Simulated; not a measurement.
Q: PbF2 (fluorite, Fm-3m) is relaxed with r²SCAN in a plane-wave PAW code. What lattice parameters of the conventional cell result?

A: a = 5.922 Å.

Q: Is it a metal or does it have a gap at this level?

A: A gap of 4.93 eV, indirect.

Measured, for comparison: a (Å) 5.940 [temperature not stated; as given in E. Cadelano, G. Cappellini, The European Physical Journal B (2011), arXiv:1107.5962] against 5.922. The calculation is for a static lattice.

Symmetry was held in the r²SCAN relaxation; phonons on a q-mesh show no instability. Spin–orbit coupling is left out wherever it is not named.

Potentials: the later of the program's two PAW sets.
